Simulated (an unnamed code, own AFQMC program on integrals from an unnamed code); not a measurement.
# BNH2 (singlet): quantum Monte Carlo beside coupled cluster at scale of all distances = 1.992, cc-pVDZ

Aim: compute BNH2 (singlet) with auxiliary-field quantum Monte Carlo on the same integrals as coupled cluster, and set the energies side by side.

Program: unnamed code, Gaussian basis, and an in-house AFQMC program on its integrals; all values are calculated. Level of theory: cc-pVDZ, frozen cores. These are calculated values, not measurements.

The runs, in order: PBE (unrestricted); r2SCAN (unrestricted); PBE0 (unrestricted); B3LYP (unrestricted); wB97M-V (unrestricted); B2PLYP (unrestricted); CCSD(T) on RHF; CCSDT(Q) on RHF; Phaseless AFQMC, CISD trial on RHF; Phaseless AFQMC, single-determinant trial on RHF; UHF; CCSD(T) on UHF; CCSDT(Q) on UHF; Phaseless AFQMC, CISD trial on UHF; Phaseless AFQMC, single-determinant trial on UHF.

7 further runs of the same task are left out: 1 for a known fault of the program, 6 that didn't finish.

## 1. What is computed

The geometry derives from a PBE0/def2-TZVP stationary point (not a proven minimum). All distances are scaled together.

4 atoms, charge 0, spin multiplicity 1.

Atoms are counted from 1 here; the program's logs count them from 0.

No contacts short enough for the rule that draws bonds.

## 2. PBE (unrestricted)

Contents of in.yaml:

```yaml
crystal:
  periodic: [false, false, false]
  atoms:
    - {symbol: B, position_ang: [0.000000, 0.000000, 1.713084]}
    - {symbol: N, position_ang: [0.000000, 0.000000, -1.018914]}
    - {symbol: H, position_ang: [0.000000, 1.694941, -2.107530]}
    - {symbol: H, position_ang: [0.000000, -1.694941, -2.107530]}
basis:
  gaussian: {orbitals: cc-pVDZ}
magnetization: {spin_polarized: true, initial_magnetization: 0}
hamiltonian: {xc: {name: PBE}}
output: {orbitals: {seedname: orbitals}}
```

The run is started by

```console
$ dft run in.yaml --threads 1 --pin off --events-out ev --progress --plain --max-ram 1382MiB
```

The log of the run:

```text
Functional definition: PBE
  name "PBE"
  cite "Perdew, Burke & Ernzerhof, Phys. Rev. Lett. 77, 3865 (1996) doi:10.1103/PhysRevLett.77.3865"
  parent pbe
  parameter kappa = 0.804
  parameter beta = 0.06672455060314922
  exchange = pbe_x(kappa = kappa, mu = beta*pi^2/3)
  correlation = pbe_c(beta = beta)
468 factors; their error is unknown
mean field evaluation 1: about -2165.0003 eV, gradient 5.3e1 eV
mean field evaluation 2: about -1893.2142 eV, gradient 1.1e2 eV
mean field evaluation 4: about -1986.7038 eV, gradient 1.1e2 eV
mean field evaluation 8: about -2181.1878 eV, gradient 3.3e-1 eV
mean field evaluation 16: about -2181.2813 eV, gradient 1.2e0 eV
mean field evaluation 32: about -2182.0526 eV, gradient 1.7e-1 eV
mean field evaluation 64: about -2181.4460 eV, gradient 2.1e0 eV
mean field evaluation 96: about -2177.2568 eV, gradient 2.0e1 eV
mean field evaluation 128: about -2181.8386 eV, gradient 1.4e-1 eV
mean field evaluation 160: about -2170.9024 eV, gradient 1.2e1 eV
mean field evaluation 192: about -2179.1220 eV, gradient 4.6e0 eV
mean field -2182.05146265 eV, -80.1889122048 hartree, gradient 2.5e-6 eV, S^2 1.635527; 15 other end points of the search recorded, 0 dependent functions left out
reference -2182.05150221 eV, -80.1889136584 hartree; 7, 7 occupied and 31, 31 virtual orbitals, 468 factors
Total energy: -2182.05150221 eV, -80.1889136584 hartree
```

Wall time 6 s (1 thread of Arm Neoverse V2, shared host).

From the report: ⟨S²⟩ of the determinant 1.636 (pure singlet: 0.00). The determinant is far from a pure spin state, so its energy mixes those of several spin states (harmless only where they are near-degenerate, as at dissociation).

## 3. r2SCAN (unrestricted)

Edit in.yaml of step 2 so:

```diff
@@ -10,3 +10,2 @@
 magnetization: {spin_polarized: true, initial_magnetization: 0}
-hamiltonian: {xc: {name: PBE}}
-output: {orbitals: {seedname: orbitals}}
+hamiltonian: {xc: {name: r2SCAN}}
```

Launched as before.

The log of the run, cut to the lines that bear on the results:

```text
Functional definition: r2SCAN
  name "r2SCAN"
  cite "Furness, Kaplan, Ning, Perdew & Sun, J. Phys. Chem. Lett. 11, 8208 (2020) doi:10.1021/acs.jpclett.0c02405"
  cite "Furness, Kaplan, Ning, Perdew & Sun, J. Phys. Chem. Lett. 11, 9248 (2020) doi:10.1021/acs.jpclett.0c03077"
  parent r2scan
[...]
468 factors; their error is unknown
[...]
mean field -2183.84016059 eV, -80.2546456417 hartree, gradient 3.5e-7 eV, S^2 1.982016; 16 other end points of the search recorded, 0 dependent functions left out
reference -2183.84017332 eV, -80.2546461096 hartree; 7, 7 occupied and 31, 31 virtual orbitals, 468 factors
Total energy: -2183.84017332 eV, -80.2546461096 hartree
```

It took 14 s on 1 thread of Arm Neoverse V2, shared host.

From the report: ⟨S²⟩ of the determinant 1.982 (pure singlet: 0.00). The determinant is far from a pure spin state, so its energy mixes those of several spin states (harmless only where they are near-degenerate, as at dissociation).

## 4. PBE0 (unrestricted)

Edit in.yaml of step 3 so:

```diff
@@ -10,2 +10,3 @@
 magnetization: {spin_polarized: true, initial_magnetization: 0}
-hamiltonian: {xc: {name: r2SCAN}}
+hamiltonian: {xc: {name: PBE0}}
+output: {orbitals: {seedname: orbitals}}
```

Same command.

The log of the run, cut to the lines that bear on the results:

```text
Functional definition: PBE0
  name "PBE0"
  cite "Adamo & Barone, J. Chem. Phys. 110, 6158 (1999) doi:10.1063/1.478522"
  cite "Perdew, Burke & Ernzerhof, Phys. Rev. Lett. 77, 3865 (1996) doi:10.1103/PhysRevLett.77.3865"
  parent pbe
[...]
357 factors; integrals over basis functions are off by at most 8.5e-4 eV
[...]
mean field -2182.10044084 eV, -80.1907121202 hartree, gradient 4.0e-6 eV, S^2 2.105522; 13 other end points of the search recorded, 0 dependent functions left out
reference -2182.10047162 eV, -80.1907132510 hartree; 7, 7 occupied and 31, 31 virtual orbitals, 357 factors
Total energy: -2182.10047162 eV, -80.1907132510 hartree
```

Wall time 6.5 s (1 thread of Arm Neoverse V2, shared host).

From the report: ⟨S²⟩ of the determinant 2.106 (pure singlet: 0.00). The determinant is far from a pure spin state, so its energy mixes those of several spin states (harmless only where they are near-degenerate, as at dissociation).

## 5. B3LYP (unrestricted)

Edit in.yaml of step 4 so:

```diff
@@ -10,3 +10,2 @@
 magnetization: {spin_polarized: true, initial_magnetization: 0}
-hamiltonian: {xc: {name: PBE0}}
-output: {orbitals: {seedname: orbitals}}
+hamiltonian: {xc: {name: B3LYP}}
```

Same command.

The log of the run, cut to the lines that bear on the results:

```text
Functional definition: B3LYP
  name "B3LYP"
  cite "Stephens, Devlin, Chabalowski & Frisch, J. Phys. Chem. 98, 11623 (1994) doi:10.1021/j100096a001"
  cite "Becke, Phys. Rev. A 38, 3098 (1988) doi:10.1103/PhysRevA.38.3098"
  cite "Lee, Yang & Parr, Phys. Rev. B 37, 785 (1988) doi:10.1103/PhysRevB.37.785"
  cite "Vosko, Wilk & Nusair, Can. J. Phys. 58, 1200 (1980) doi:10.1139/p80-159"
[...]
357 factors; integrals over basis functions are off by at most 8.5e-4 eV
[...]
mean field -2185.26691866 eV, -80.3070780337 hartree, gradient 3.4e-6 eV, S^2 1.937003; 10 other end points of the search recorded, 0 dependent functions left out
reference -2185.26717503 eV, -80.3070874552 hartree; 7, 7 occupied and 31, 31 virtual orbitals, 357 factors
Total energy: -2185.26717503 eV, -80.3070874552 hartree
```

Wall time 4.3 s (1 thread of Arm Neoverse V2, shared host).

From the report: ⟨S²⟩ of the determinant 1.937 (pure singlet: 0.00). The determinant is far from a pure spin state, so its energy mixes those of several spin states (harmless only where they are near-degenerate, as at dissociation).

## 6. wB97M-V (unrestricted)

Edit in.yaml of step 5 so:

```diff
@@ -10,2 +10,3 @@
 magnetization: {spin_polarized: true, initial_magnetization: 0}
-hamiltonian: {xc: {name: B3LYP}}
+hamiltonian: {xc: {name: wB97M-V}}
+output: {orbitals: {seedname: orbitals}}
```

Same command.

The log of the run, cut to the lines that bear on the results:

```text
Functional definition: wB97M-V
  name "wB97M-V"
  cite "Mardirossian & Head-Gordon, J. Chem. Phys. 144, 214110 (2016) doi:10.1063/1.4952647"
  cite "Becke, J. Chem. Phys. 107, 8554 (1997) doi:10.1063/1.475007"
  cite "Vydrov & Van Voorhis, J. Chem. Phys. 133, 244103 (2010) doi:10.1063/1.3521275"
  # Of w^i u^j: cxij and so on, Table III.
[...]
  gx(w, u) = 1 - cx + cx01*u + cx10*w
  gss(w, u) = css00 + css04*u^4 + css10*w + css20*w^2 + css43*w^4*u^3
  gos(w, u) = cos00 + cos10*w + (cos20 + cos21*u)*w^2 + (cos60 + cos61*u)*w^6
[...]
      + integral(e_c_pw_mod_opposite_spin*gos(b97_w_opposite, b97_u_opposite)) + vv10(b, c)
357 factors; integrals over basis functions are off by at most 8.5e-4 eV
116 factors; integrals over basis functions are off by at most 2.3e-5 eV
[...]
mean field -2183.70436860 eV, -80.2496553779 hartree, gradient 9.6e-7 eV, S^2 2.088715; 6 other end points of the search recorded, 0 dependent functions left out
reference -2183.70440632 eV, -80.2496567642 hartree; 7, 7 occupied and 31, 31 virtual orbitals, 357 factors
Total energy: -2183.70440632 eV, -80.2496567642 hartree
```

It took 12 s on 1 thread of Arm Neoverse V2, shared host.

From the report: ⟨S²⟩ of the determinant 2.089 (pure singlet: 0.00). The determinant is far from a pure spin state, so its energy mixes those of several spin states (harmless only where they are near-degenerate, as at dissociation).

## 7. B2PLYP (unrestricted)

Edit in.yaml of step 6 so:

```diff
@@ -10,3 +10,3 @@
 magnetization: {spin_polarized: true, initial_magnetization: 0}
-hamiltonian: {xc: {name: wB97M-V}}
-output: {orbitals: {seedname: orbitals}}
+hamiltonian: {xc: {name: B2PLYP}}
+correlation: {electrons: outside_noble_gas}
```

Launched as before.

The log of the run, cut to the lines that bear on the results:

```text
Functional definition: B2PLYP
  name "B2PLYP"
  cite "Grimme, J. Chem. Phys. 124, 034108 (2006) doi:10.1063/1.2148954"
  cite "Becke, Phys. Rev. A 38, 3098 (1988) doi:10.1103/PhysRevA.38.3098"
  cite "Lee, Yang & Parr, Phys. Rev. B 37, 785 (1988) doi:10.1103/PhysRevB.37.785"
[...]
357 factors; integrals over basis functions are off by at most 8.5e-4 eV
[...]
mean field -2181.40051186 eV, -80.1649902046 hartree, gradient 1.7e-6 eV, S^2 2.403615; 15 other end points of the search recorded, 0 dependent functions left out
2 core orbitals not correlated: weight in the atoms' cores, before any rotation towards them, 1.000 or more for the frozen orbitals, at most 0.000 for the correlated occupied ones
reference -2181.40067557 eV, -80.1649962205 hartree; 5, 5 occupied and 31, 31 virtual orbitals, 357 factors
second order -4.52761564 eV of doubles, -0.00000000 eV of singles
Total energy: -2182.62313179 eV, -80.2099206581 hartree
```

It took 8.5 s on 1 thread of Arm Neoverse V2, shared host.

From the report: ⟨S²⟩ of the determinant 2.404 (pure singlet: 0.00). The determinant is far from a pure spin state, so its energy mixes those of several spin states (harmless only where they are near-degenerate, as at dissociation).

## 8. CCSD(T) on RHF

Edit in.yaml of step 7 so:

```diff
@@ -9,4 +9,3 @@
   gaussian: {orbitals: cc-pVDZ}
-magnetization: {spin_polarized: true, initial_magnetization: 0}
-hamiltonian: {xc: {name: B2PLYP}}
-correlation: {electrons: outside_noble_gas}
+magnetization: {spin_polarized: false}
+correlation: {method: ccsd_t, electrons: outside_noble_gas, hamiltonian_folder: ham}
```

The command is unchanged.

The log of the run, cut to the lines that bear on the results:

```text
Functional definition: HF
  name "HF"
  cite "Fock, Z. Phys. 61, 126 (1930) doi:10.1007/BF01340294"
  parent pbe
[...]
357 factors; integrals over basis functions are off by at most 8.5e-4 eV
[...]
mean field -2167.59955679 eV, -79.6578144602 hartree, gradient 6.7e-6 eV, S^2 0.000000; 8 other end points of the search recorded, 0 dependent functions left out; unrestricted orbitals would lower it
[...]
determinant -2167.59955679 eV, -79.6578144602 hartree, with singles and doubles -2176.73895340 eV, -79.9936810907 hartree
determinant -2165.78958840 eV, -79.5912993487 hartree, with singles and doubles -2175.13413363 eV, -79.9347050521 hartree
determinant -2162.49386618 eV, -79.4701837910 hartree, with singles and doubles -2175.80614659 eV, -79.9594010727 hartree
unrestricted determinant -2174.67775152 eV, -79.9179333190 hartree, S^2 2.7863
2 core orbitals not correlated: weight in the atoms' cores, before any rotation towards them, 1.000 or more for the frozen orbitals, at most 0.000 for the correlated occupied ones
reference -2167.59955679 eV, -79.6578144602 hartree; 5, 5 occupied and 31, 31 virtual orbitals, 357 factors
second order -7.49320523 eV of doubles, -0.00000000 eV of singles
cycle   1  -9.13491515 eV  change    4.5e-3 eV  update   5.2e-2
[...]
cycle  22  -9.71322366 eV  change   -4.5e-6 eV  update   1.6e-6
perturbative correction -4.97026185 eV, -0.1826537539 hartree
WARN: the results are in doubt because among natural orbitals full CI differs from the method by +3.768 eV
Total energy: -2182.28304229 eV, -80.1974225997 hartree
In doubt: among natural orbitals full CI differs from the method by +3.768 eV
```

Run time: 1.8 s. Hardware: 1 thread of Arm Neoverse V2, shared host.

From the report: correlation -14.6835 eV; T1 0.275; largest double amplitude 0.45. The program marks this result as in doubt; its last lines say why.

This run also writes the integrals to the folder ham.

## 9. CCSDT(Q) on RHF

Edit in.yaml of step 8 so:

```diff
@@ -10,2 +10,2 @@
 magnetization: {spin_polarized: false}
-correlation: {method: ccsd_t, electrons: outside_noble_gas, hamiltonian_folder: ham}
+correlation: {method: ccsdt_q, electrons: outside_noble_gas}
```

The command is unchanged.

The log of the run, cut to the lines that bear on the results:

```text
Functional definition: HF
  name "HF"
  cite "Fock, Z. Phys. 61, 126 (1930) doi:10.1007/BF01340294"
  parent pbe
[...]
673 factors; integrals over basis functions are off by at most 1.7e-7 eV
[...]
mean field -2167.59959674 eV, -79.6578159286 hartree, gradient 6.7e-6 eV, S^2 0.000000; 8 other end points of the search recorded, 0 dependent functions left out; unrestricted orbitals would lower it
[...]
determinant -2167.59959674 eV, -79.6578159286 hartree, with singles and doubles -2176.73901082 eV, -79.9936832009 hartree
determinant -2165.78961013 eV, -79.5913001473 hartree, with singles and doubles -2175.13418692 eV, -79.9347070105 hartree
determinant -2162.49390048 eV, -79.4701850515 hartree, with singles and doubles -2175.80623933 eV, -79.9594044811 hartree
unrestricted determinant -2174.67778893 eV, -79.9179346938 hartree, S^2 2.7863
2 core orbitals not correlated: weight in the atoms' cores, before any rotation towards them, 1.000 or more for the frozen orbitals, at most 0.000 for the correlated occupied ones
reference -2167.59959674 eV, -79.6578159286 hartree; 5, 5 occupied and 31, 31 virtual orbitals, 673 factors
second order -7.49327860 eV of doubles, -0.00000000 eV of singles
cycle   1  -7.72680763 eV  change   -2.3e-1 eV  update   2.6e-1
[...]
cycle  13  -9.66144058 eV  change   -4.0e-7 eV  update   4.2e-7
perturbative correction -0.50310471 eV, -0.0184887571 hartree
WARN: in the space of 8 natural orbitals, full CI finds another state of this spin 0.492 eV below this run's state, or below the method's energy where it doesn't find this run's state
WARN: the results are in doubt because among natural orbitals full CI differs from the method by -1.317 eV
Total energy: -2177.76414204 eV, -80.0313560783 hartree
In doubt: among natural orbitals full CI differs from the method by -1.317 eV
```

It took 10 s on 1 thread of Arm Neoverse V2, shared host.

From the report: correlation -10.1645 eV; T1 0.117; largest double amplitude 0.41. Mind the lines of doubt at the end of the log.

## 10. Phaseless AFQMC, CISD trial on RHF

It reads the integrals that the CCSD(T) run on this determinant wrote.

The run is started by

```console
$ afqmc ham --method phaseless --trial cisd --walkers 60 --populations 1 --least-time 40 --time-step 0.005 --steps-per-block 50 --equilibration-blocks 40 --max-blocks 300 --target-error 0.00076 --factor-cut 1e-05 --seed 6585 --release-times 0.24,0.51,0.99,1.62,2.4 --release-step 0.03 --release-every 4 --taylor-order 6
```

The log of the run:

```text
orbitals 36  electrons 5 5  factors 223 of 357
reference energy -79.65781446 Eh
CCSD correlation -0.35695376 Eh in 27 cycles, weight of the determinant in the CISD state 0.2839
energy of the start -80.014768 Eh
 block  time / (1/Eh)  mean weight  energy / Eh
     1     0.250  1.0022  -80.005157
     2     0.500  0.9990  -80.009043
     3     0.750  0.9971  -80.006623
     4     1.000  0.9978  -80.010990
     5     1.250  1.0006  -80.014109
     6     1.500  0.9989  -80.026407
     7     1.750  0.9995  -80.093766
     8     2.000  0.9998  -80.062256
     9     2.250  0.9974  -80.060596
    10     2.500  0.9979  -80.216044
    17     4.250  0.9990  -80.064773
    25     6.250  1.0006  -80.035277
    33     8.250  0.9989  -80.000414
    41    10.250  1.0028  -80.061534
    49    12.250  1.0016  -80.081011
    57    14.250  1.0022  -79.990080
    65    16.250  1.0028  -80.028590
    73    18.250  0.9990  -80.043866
    81    20.250  1.0041  -80.018019
    89    22.250  0.9975  -80.023804
    97    24.250  1.0007  -80.030662
   105    26.250  1.0059  -80.115015
   113    28.250  0.9980  -80.043407
   121    30.250  1.0001  -80.029209
   129    32.250  0.9992  -80.062403
   137    34.250  0.9986  -80.064133
   145    36.250  1.0015  -80.059153
   153    38.250  0.9992  -80.091919
   161    40.250  0.9979  -80.023706
   169    42.250  0.9982  -80.072744
   177    44.250  1.0034  -80.063046
   185    46.250  0.9986  -80.022887
   193    48.250  0.9985  -80.015211
   201    50.250  1.0043  -80.012330
   209    52.250  0.9992  -80.008017
   217    54.250  1.0010  -80.019168
   225    56.250  1.0007  -80.073364
   233    58.250  1.0016  -80.020827
   241    60.250  1.0001  -80.076641
   249    62.250  1.0036  -80.161452
   257    64.250  1.0022  -80.036517
   265    66.250  1.0004  -80.103175
   273    68.250  1.0014  -80.103121
   281    70.250  0.9956  -80.011775
   289    72.250  1.0001  -80.014051
   297    74.250  1.0027  -80.042365
   305    76.250  1.0013  -80.046237
   313    78.250  1.0024  -80.077398
   321    80.250  0.9990  -80.024987
   329    82.250  0.9978  -80.009413
   337    84.250  1.0052  -80.114646
blocks merged  error / Eh  count
     1  0.002478  300
     2  0.003035  150
     4  0.003621  75
     8  0.004229  37
    16  0.004559  18
    32  0.005695  9
released: time / (1/Eh)  energy / Eh  error  mean overlap
  0.24  -80.048684  0.005765  0.9943
  0.51  -80.049483  0.006253  0.9970
  0.99  -80.058472  0.006911  0.9872
  1.62  -80.068904  0.016487  0.9960
  2.40  -80.075308  0.031080  0.9786
energy -80.046825 +/- 0.004559 Eh
```

Hardware: 1 thread of Arm Neoverse V2, shared host.

Energy -2178.1851 ± 0.1241 eV. The run doesn't count as converged. Caveats: constraint bias not in the error; error above the target; large difference. The error still grows with block length (0.1151 to 0.1550 eV), so the bar may be too small.

## 11. Phaseless AFQMC, single-determinant trial on RHF

It reads the integrals that the CCSD(T) run on this determinant wrote.

The run is started by

```console
$ afqmc ham --method phaseless --trial hf --walkers 120 --populations 1 --least-time 40 --time-step 0.005 --steps-per-block 20 --equilibration-blocks 160 --max-blocks 600 --target-error 0.00228 --factor-cut 1e-05 --seed 6362 --taylor-order 6
```

The log of the run:

```text
orbitals 36  electrons 5 5  factors 223 of 357
reference energy -79.65781446 Eh
CCSD correlation -0.35695376 Eh in 27 cycles, weight of the determinant in the CISD state 0.2839
energy of the start -79.657814 Eh
 block  time / (1/Eh)  mean weight  energy / Eh
     1     0.100  1.0026  -79.709815
     2     0.200  1.0013  -79.752531
     3     0.300  0.9997  -79.787129
     4     0.400  1.0029  -79.807114
     5     0.500  0.9999  -79.833209
     6     0.600  1.0018  -79.840279
     7     0.700  1.0017  -79.856089
     8     0.800  1.0011  -79.865282
     9     0.900  0.9993  -79.870424
    10     1.000  0.9997  -79.879506
    20     2.000  1.0020  -79.953849
    39     3.900  1.0014  -80.063803
    58     5.800  0.9971  -80.046293
    77     7.700  1.0010  -79.986242
    96     9.600  1.0023  -80.020066
   115    11.500  1.0017  -80.048504
   134    13.400  0.9996  -79.957550
   153    15.300  0.9996  -79.965511
   172    17.200  0.9999  -79.942172
   191    19.100  1.0016  -79.973603
   210    21.000  1.0032  -80.035745
   229    22.900  1.0002  -79.966718
   248    24.800  0.9995  -80.013394
   267    26.700  1.0044  -80.033318
   286    28.600  1.0018  -79.955020
   305    30.500  0.9984  -79.989134
   324    32.400  1.0020  -79.982422
   343    34.300  1.0012  -80.055835
   362    36.200  1.0036  -80.075686
   381    38.100  1.0018  -80.014317
   400    40.000  1.0008  -80.088466
   419    41.900  0.9966  -79.972612
   438    43.800  0.9995  -80.038923
   457    45.700  0.9927  -80.028945
   476    47.600  1.0005  -80.044274
   495    49.500  1.0055  -80.242371
   514    51.400  0.9961  -80.017391
   533    53.300  0.9997  -80.010786
   552    55.200  0.9999  -80.022797
   571    57.100  1.0004  -80.002890
   590    59.000  0.9999  -79.973250
   609    60.900  1.0004  -80.036491
   628    62.800  0.9971  -80.005910
   647    64.700  0.9989  -79.951363
   666    66.600  0.9985  -80.054018
   685    68.500  0.9971  -80.148323
   704    70.400  1.0018  -80.010480
   723    72.300  1.0016  -79.972272
   742    74.200  1.0011  -80.008230
blocks merged  error / Eh  count
     1  0.002104  600
     2  0.002770  300
     4  0.003655  150
     8  0.004316  75
    16  0.005499  37
    32  0.006454  18
    64  0.008054  9
energy -80.012934 +/- 0.006454 Eh
```

Energy -2177.2628 ± 0.1756 eV. Caveats: constraint bias not in the error; error above the target; large difference. The error still grows with block length (0.1496 to 0.2192 eV), so the bar may be too small.

(Part 1 of 2 ends here.)
